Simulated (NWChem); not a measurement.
# TDA-PBE/def2-TZVP run of CS (carbon monosulfide)

Wanted: the excited states of CS (carbon monosulfide). 

Program for the calculation: NWChem 7.3.0.

2 further runs of the same task are left out: 2 set aside as unsound or not needed.

**What was measured.**

NIST CCCBDB quotes, for the gas: dipole moment 1.98 D.

The runs below are set against these values where they give the same quantity.

### 1 The structure to begin with

The species is CS (2 atoms), meant as a singlet with charge 0. SMILES: `[C-]#[S+]`. Geometry: the measured bond length.

Bond lengths: C1–S2 1.535 Å.

### 2 The excited states at TDA-PBE/def2-TZVP

Input file cs.nw:

```
start cs
title "CS"
memory total 2200 mb

geometry units angstroms noautosym nocenter noautoz
  C        0.000000       0.000000       0.000000
  S        0.000000       0.000000       1.534941
end

basis spherical bse
  * library def2-TZVP
end

dft
  xc xpbe96 cpbe96
  grid huge
  convergence energy 1e-08
  maxiter 100
  mulliken
  noprint "final vectors analysis"
end

tddft
  cis
  nroots 4
  notriplet
end

task tddft energy
```

Launch:

```
$ nwchem cs.nw > cs.out
```

The log of the run:

```text
Northwest Computational Chemistry Package (NWChem) 7.3.0
             --------------------------------------------------------

           Job information
           ---------------

    nwchem branch   = 7.3.0
    use scalapack   = T
    input           = cs.nw
    prefix          = cs.
    data base       = ./cs.db
    status          = startup
    nproc           =        1

           Memory information
           ------------------

    heap     =     72089600 doubles =      550.0 Mbytes
    stack    =     72089597 doubles =      550.0 Mbytes
    global   =    144179200 doubles =     1100.0 Mbytes (distinct from heap & stack)
    total    =    288358397 doubles =     2200.0 Mbytes
    verify   = yes
    hardfail = no

           Directory information
           ---------------------

  0 permanent = .
  0 scratch   = .

                                NWChem Input Module
                                -------------------

                                        CS
                                        --

 Scaling coordinates for geometry "geometry" by  1.889725989
 (inverse scale =  0.529177249)

                             Geometry "geometry" -> ""
                             -------------------------

 Output coordinates in angstroms (scale by  1.889725989 to convert to a.u.)

  No.       Tag          Charge          X              Y              Z
 ---- ---------------- ---------- -------------- -------------- --------------
    1 C                    6.0000     0.00000000     0.00000000     0.00000000
    2 S                   16.0000     0.00000000     0.00000000     1.53494100

      Atomic Mass
      -----------

      C                 12.000000
      S                 31.972070

 Effective nuclear repulsion energy (a.u.)      33.0963964765

            Nuclear Dipole moment (a.u.)
            ----------------------------
        X                 Y               Z
 ---------------- ---------------- ----------------
     0.0000000000     0.0000000000    46.4098863782

            XYZ format geometry
            -------------------
     2
 geometry
 C                     0.00000000     0.00000000     0.00000000
 S                     0.00000000     0.00000000     1.53494100

 ==============================================================================
                                internuclear distances
 ------------------------------------------------------------------------------
       center one      |      center two      | atomic units |  angstroms
 ------------------------------------------------------------------------------
    2 S                |   1 C                |     2.90062  |     1.53494
 ------------------------------------------------------------------------------
                         number of included internuclear distances:          1
 ==============================================================================

 Summary of "ao basis" -> "" (spherical)
 ------------------------------------------------------------------------------
       Tag                 Description            Shells   Functions and Types
 ---------------- ------------------------------  ------  ---------------------
 *                         def2-TZVP                  on all atoms

  pbe96 is a nonlocal functional; adding pw91lda local functional.

                                 NWChem DFT Module
                                 -----------------

                                        CS

                      Basis "ao basis" -> "ao basis" (spherical)
                      -----
  [basis functions not shown]

 Summary of "ao basis" -> "ao basis" (spherical)
 ------------------------------------------------------------------------------
       Tag                 Description            Shells   Functions and Types
 ---------------- ------------------------------  ------  ---------------------
 C                         def2-TZVP                11       31   5s3p2d1f
 S                         def2-TZVP                13       37   5s5p2d1f

 Summary of "ao basis" -> "ao basis" (spherical)
 ------------------------------------------------------------------------------
       Tag                 Description            Shells   Functions and Types
 ---------------- ------------------------------  ------  ---------------------
 C                         def2-TZVP                11       31   5s3p2d1f
 S                         def2-TZVP                13       37   5s5p2d1f

  Caching 1-el integrals
  itol2e modified to match energy
  convergence criterion.
  tol_rho modified to match energy
  convergence criterion.

            General Information
            -------------------
          SCF calculation type: DFT
          Wavefunction type:  closed shell.
          No. of atoms     :     2
          No. of electrons :    22
           Alpha electrons :    11
            Beta electrons :    11
          Charge           :     0
          Spin multiplicity:     1
          Use of symmetry is: off; symmetry adaption is: off
          Maximum number of iterations: 100
          AO basis - number of functions:    68
                     number of shells:    24
          Convergence on energy requested:  1.00D-08
          Convergence on density requested:  1.00D-05
          Convergence on gradient requested:  5.00D-04

              XC Information
              --------------
          PerdewBurkeErnzerhof Exchange Functional  1.000
            Perdew 1991 LDA Correlation Functional  1.000 local
           PerdewBurkeErnz. Correlation Functional  1.000 non-local

             Grid Information
             ----------------
          Grid used for XC integration:  huge
          Radial quadrature: Mura-Knowles
          Angular quadrature: Lebedev.
          Tag              B.-S. Rad. Rad. Pts. Rad. Cut. Ang. Pts.
          ---              ---------- --------- --------- ---------
          C                   0.70      300           8.0      1454
          S                   1.00      300           8.0      1454
          Grid pruning is: on
          Number of quadrature shells:   600
          Spatial weights used:  Erf1

          Convergence Information
          -----------------------
          Convergence aids based upon iterative change in
          total energy or number of iterations.
          Levelshifting, if invoked, occurs when the
          HOMO/LUMO gap drops below (HL_TOL):  1.00D-02
          DIIS, if invoked, will attempt to extrapolate
          using up to (NFOCK): 10 stored Fock matrices.

                    Damping( 0%)  Levelshifting(0.5)       DIIS
                  --------------- ------------------- ---------------
          dE  on:    start            ASAP                start
          dE off:    2 iters        100 iters           100 iters

      Screening Tolerance Information
      -------------------------------
          Density screening/tol_rho:  1.00D-11
          AO Gaussian exp screening on grid/accAOfunc:  18
          CD Gaussian exp screening on grid/accCDfunc:  20
          XC Gaussian exp screening on grid/accXCfunc:  20
          Schwarz screening/accCoul:  1.00D-09

      Superposition of Atomic Density Guess
      -------------------------------------

 Sum of atomic energies:        -435.15082954

      Non-variational initial energy
      ------------------------------

 Total energy =    -435.467124
 1-e energy   =    -665.406722
 2-e energy   =     196.843202
 HOMO         =      -0.305123
 LUMO         =      -0.035965

   Time after variat. SCF:      0.5

     ---------------------------------------------
      Total Density - Mulliken Population Analysis
     ---------------------------------------------

    Atom       Charge   Shell Charges
 -----------   ------   -------------------------------------------------------
    1 C    6     5.97   0.86  1.11  0.65  0.90  0.37  0.78  0.90  0.33  0.01  0.05  0.01
    2 S   16    16.03   2.01  0.49  1.48  1.10  0.75  4.18  1.69  0.89  2.27  1.09  0.03  0.05  0.01
   Time prior to 1st pass:      0.5

 Grid_pts file          = ./cs.gridpts.0
 Record size in doubles =  12289        No. of grid_pts per rec  =   3070
 Max. records in memory =    314        Max. recs in file   = *********

 Grid integrated density:      22.000000429135
 Requested integration accuracy:   0.10E-09

           Memory utilization after 1st SCF pass:
           Heap Space remaining (MW):       34.67            34669880
          Stack Space remaining (MW):       72.09            72089140

   convergence    iter        energy       DeltaE   RMS-Dens  Diis-err    time
 ---------------- ----- ----------------- --------- --------- ---------  ------
 d= 0,ls=0.0,diis     1   -435.9900487177 -4.69D+02  9.10D-03  7.03D-01     3.0
 Grid integrated density:      22.000000314290
 Requested integration accuracy:   0.10E-09
 d= 0,ls=0.0,diis     2   -435.8497586548  1.40D-01  1.46D-02  1.28D+00     4.8
 Grid integrated density:      22.000000571940
 Requested integration accuracy:   0.10E-09
 d= 0,ls=0.0,diis     3   -435.8770093335 -2.73D-02  8.85D-03  9.00D-01     6.8
 Grid integrated density:      22.000000004847
 Requested integration accuracy:   0.10E-09
 d= 0,ls=0.0,diis     4   -436.0167152805 -1.40D-01  1.34D-03  2.99D-02     8.8
 Grid integrated density:      22.000000005020
 Requested integration accuracy:   0.10E-09
 d= 0,ls=0.0,diis     5   -436.0205411218 -3.83D-03  4.01D-04  2.23D-03    10.9
 Grid integrated density:      22.000000005057
 Requested integration accuracy:   0.10E-09
  Resetting Diis
 d= 0,ls=0.0,diis     6   -436.0208590251 -3.18D-04  4.52D-05  2.40D-05    13.2
 Grid integrated density:      22.000000005056
 Requested integration accuracy:   0.10E-09
 d= 0,ls=0.0,diis     7   -436.0208613212 -2.30D-06  4.05D-05  2.21D-06    15.0
 Grid integrated density:      22.000000005062
 Requested integration accuracy:   0.10E-09
 d= 0,ls=0.0,diis     8   -436.0208580856  3.24D-06  3.80D-05  2.40D-05    16.7
 Grid integrated density:      22.000000005057
 Requested integration accuracy:   0.10E-09
 d= 0,ls=0.0,diis     9   -436.0208615431 -3.46D-06  7.12D-06  6.94D-07    18.4
 Grid integrated density:      22.000000005057
 Requested integration accuracy:   0.10E-09
 d= 0,ls=0.0,diis    10   -436.0208616369 -9.38D-08  7.68D-07  5.29D-09    20.2
 Grid integrated density:      22.000000005057
 Requested integration accuracy:   0.10E-09
 d= 0,ls=0.0,diis    11   -436.0208616377 -8.36D-10  3.05D-08  7.27D-12    21.8

         Total DFT energy =     -436.020861637725
      One electron energy =     -666.025946199289
           Coulomb energy =      227.663373328406
    Exchange-Corr. energy =      -30.754685243299
 Nuclear repulsion energy =       33.096396476458

 Numeric. integr. density =       22.000000005057

     Total iterative time =     21.3s

     ---------------------------------------------
      Total Density - Mulliken Population Analysis
     ---------------------------------------------

    Atom       Charge   Shell Charges
 -----------   ------   -------------------------------------------------------
    1 C    6     6.10   0.86  1.11  0.67  0.85  0.42  0.98  0.88  0.27  0.01  0.05  0.00
    2 S   16    15.90   2.01  0.47  1.48  1.15  0.70  4.19  1.66  0.96  2.28  0.90  0.04  0.05  0.01

     -------------------------------------------
      Total Density - Lowdin Population Analysis
     -------------------------------------------

    Atom       Charge   Shell Charges
 -----------   ------   -------------------------------------------------------
    1 C    6     6.56   0.92  1.04  0.56  0.62  0.46  0.88  1.18  0.64  0.02  0.21  0.03
    2 S   16    15.44   1.99  0.84  1.13  0.79  0.66  3.91  1.88  1.06  1.92  1.09  0.03  0.12  0.02

 center of mass
 --------------
 x =   0.00000000 y =   0.00000000 z =   2.10903782

 moments of inertia (a.u.)
 ------------------
          73.410154072268           0.000000000000           0.000000000000
           0.000000000000          73.410154072268           0.000000000000
           0.000000000000           0.000000000000           0.000000000000

     Multipole analysis of the density
     ---------------------------------

     L   x y z        total         alpha         beta         nuclear
     -   - - -        -----         -----         ----         -------
     0   0 0 0     -0.000000    -11.000000    -11.000000     22.000000

     1   1 0 0     -0.000000     -0.000000     -0.000000      0.000000
     1   0 1 0      0.000000      0.000000      0.000000      0.000000
     1   0 0 1      0.776026    -22.816930    -22.816930     46.409886

     2   2 0 0    -13.477434     -6.738717     -6.738717      0.000000
     2   1 1 0     -0.000000     -0.000000     -0.000000      0.000000
     2   1 0 1     -0.000000     -0.000000     -0.000000      0.000000
     2   0 2 0    -13.477434     -6.738717     -6.738717      0.000000
     2   0 1 1      0.000000      0.000000      0.000000      0.000000
     2   0 0 2    -12.135930    -73.376638    -73.376638    134.617347

                                NWChem TDDFT Module
                                -------------------

                                        CS

            General Information
            -------------------
           No. of orbitals :     136
            Alpha orbitals :      68
             Beta orbitals :      68
        Alpha frozen cores :       0
         Beta frozen cores :       0
     Alpha frozen virtuals :       0
      Beta frozen virtuals :       0
         Spin multiplicity :       1
    Number of AO functions :      68
        Use of symmetry is : off
      Symmetry adaption is : off
         Schwarz screening :  0.10D-08

              XC Information
              --------------
   PerdewBurkeErnzerhof Exchange Functional   1.00
     Perdew 1991 LDA Correlation Functional   1.00 local
    PerdewBurkeErnz. Correlation Functional   1.00 non-local

             TDDFT Information
             -----------------
          Calculation type : Tamm-Dancoff TDDFT
         Wavefunction type : Restricted singlets
          No. of electrons :      22
           Alpha electrons :      11
            Beta electrons :      11
              No. of roots :       4
          Max subspacesize :    4800
            Max iterations :     100
               Target root :       1
           Target symmetry : none
      Symmetry restriction : off
                 Algorithm : Optimal
        Davidson threshold :  0.10D-03

            Memory Information
            ------------------
          Available GA space size is         144174576 doubles
          Available MA space size is         110618012 doubles
          Length of a trial vector is          627
          Algorithm : Incore multiple tensor contraction
          Estimated peak GA usage is           9193148 doubles
          Estimated peak MA usage is              8400 doubles

    4 smallest eigenvalue differences (eV)
--------------------------------------------------------
  No. Spin  Occ  Vir  Irrep   E(Occ)    E(Vir)   E(Diff)
--------------------------------------------------------
    1    1   11   12 a        -0.270    -0.124     3.981
    2    1   11   13 a        -0.270    -0.124     3.981
    3    1   10   12 a        -0.327    -0.124     5.539
    4    1   10   13 a        -0.327    -0.124     5.539
--------------------------------------------------------

  Entering Davidson iterations

  Iter   NTrls   NConv    DeltaV     DeltaE      Time
  ----  ------  ------  ---------  ---------  ---------
    1      4       0     0.28E+00   0.10+100        5.7
    2      8       0     0.20E-01   0.15E+00        5.7
    3     12       0     0.28E-02   0.37E-03        5.8
    4     16       4     0.78E-04   0.53E-05        5.7
  ----  ------  ------  ---------  ---------  ---------
  Convergence criterion met

  Ground state a        -436.020861637725 a.u.

  ----------------------------------------------------------------------------
  Root   1 singlet a              0.178587282 a.u.                4.8596 eV
  ----------------------------------------------------------------------------
     Transition Moments    X  0.18009   Y -0.23815   Z -0.00000
     Transition Moments   XX -0.00000  XY -0.00000  XZ -1.04475
     Transition Moments   YY -0.00000  YZ  1.38154  ZZ -0.00000
     Dipole Oscillator Strength                    0.0106138928
     Electric Quadrupole                           0.0000000910
     Magnetic Dipole                               0.0000034453
     Total Oscillator Strength                     0.0106174291

          sigma_e =   1.4865 Angstrom
          sigma_h =   1.3392 Angstrom
         |d_h->e| =   0.6097 Angstrom
            d_exc =   2.1106 Angstrom
            d_CD1 =   0.7570 Angstrom
            d_CD2 =  -0.8031 Angstrom
            d_CD3 =   2.7203 Angstrom
     Pearson C.C. =  -0.0200

     Occ.    8  a   ---  Virt.   12  a        0.07748
     Occ.   11  a   ---  Virt.   12  a        0.99274
  ----------------------------------------------------------------------------
  Root   2 singlet a              0.178587282 a.u.                4.8596 eV
  ----------------------------------------------------------------------------
     Transition Moments    X -0.23815   Y -0.18009   Z -0.00000
     Transition Moments   XX -0.00000  XY -0.00000  XZ  1.38154
     Transition Moments   YY  0.00000  YZ  1.04475  ZZ -0.00000
     Dipole Oscillator Strength                    0.0106138928
     Electric Quadrupole                           0.0000000910
     Magnetic Dipole                               0.0000034453
     Total Oscillator Strength                     0.0106174291

          sigma_e =   1.4865 Angstrom
          sigma_h =   1.3392 Angstrom
         |d_h->e| =   0.6097 Angstrom
            d_exc =   2.1106 Angstrom
            d_CD1 =   0.7570 Angstrom
            d_CD2 =  -0.8031 Angstrom
            d_CD3 =   2.7203 Angstrom
     Pearson C.C. =  -0.0200

     Occ.    8  a   ---  Virt.   13  a        0.07748
     Occ.   11  a   ---  Virt.   13  a        0.99274
  ----------------------------------------------------------------------------
  Root   3 singlet a              0.203544986 a.u.                5.5387 eV
  ----------------------------------------------------------------------------
     Transition Moments    X -0.00000   Y -0.00000   Z  0.00000
     Transition Moments   XX -0.00001  XY  0.00000  XZ  0.00000
     Transition Moments   YY  0.00001  YZ  0.00000  ZZ  0.00000
     Dipole Oscillator Strength                    0.0000000000
     Electric Quadrupole                           0.0000000000
     Magnetic Dipole                               0.0000000000
     Total Oscillator Strength                     0.0000000000

          sigma_e =   1.4697 Angstrom
          sigma_h =   1.2538 Angstrom
         |d_h->e| =   0.3359 Angstrom
            d_exc =   1.9609 Angstrom
            d_CD1 =   0.5518 Angstrom
            d_CD2 =  -1.0259 Angstrom
            d_CD3 =   2.2967 Angstrom
     Pearson C.C. =   0.0000

     Occ.    9  a   ---  Virt.   13  a        0.70700
     Occ.   10  a   ---  Virt.   12  a       -0.70700
  ----------------------------------------------------------------------------
  Root   4 singlet a              0.215386922 a.u.                5.8610 eV
  ----------------------------------------------------------------------------
     Transition Moments    X  0.00000   Y  0.00000   Z -0.00000
     Transition Moments   XX  0.21662  XY -0.04788  XZ -0.00000
     Transition Moments   YY -0.21662  YZ -0.00000  ZZ -0.00000
     Dipole Oscillator Strength                    0.0000000000
     Electric Quadrupole                           0.0000000026
     Magnetic Dipole                               0.0000000000
     Total Oscillator Strength                     0.0000000026

          sigma_e =   1.4860 Angstrom
          sigma_h =   1.2539 Angstrom
         |d_h->e| =   0.3324 Angstrom
            d_exc =   1.9761 Angstrom
            d_CD1 =   0.5645 Angstrom
            d_CD2 =  -1.0375 Angstrom
            d_CD3 =   2.3085 Angstrom
     Pearson C.C. =  -0.0038

     Occ.    9  a   ---  Virt.   13  a       -0.70665
     Occ.   10  a   ---  Virt.   12  a       -0.70665

              Target root =      1
          Target symmetry = none
      Ground state energy =   -436.020861637725
        Excitation energy =      0.178587281784

  stored tddft:energy   -435.84227435594079

 Task  times  cpu:       44.8s     wall:       44.8s
 Total times  cpu:       44.9s     wall:       44.9s
```

Run time: 46 s. Hardware: 1 thread of Intel Xeon Platinum 8488C (Sapphire Rapids), shared host; peak memory 0.13 GiB.

The roots found:

| excited state | energy (eV) | strength | label |
| --- | --- | --- | --- |
| 1 | 4.860 | 0.0106 | singlet a |
| 2 | 4.860 | 0.0106 | singlet a |
| 3 | 5.539 | 0.0000 | singlet a |
| 4 | 5.861 | 0.0000 | singlet a |

### 3 Summary of results

Level: TDA-PBE/def2-TZVP.

```
                                               quantity          value
                      ground-state or mean-field energy  -436.02086 Eh
dipole moment (of the density that the program reports)         1.97 D
                       lowest singlet excitation energy        4.86 eV
```

In words: The brightest of the 4 transitions from the ground state lies at 4.86 eV (255 nm, f = 0.021, degenerate roots summed). Experiment gives 1.98 D for the dipole moment (NIST CCCBDB), so the computed value is within 0.01 D.
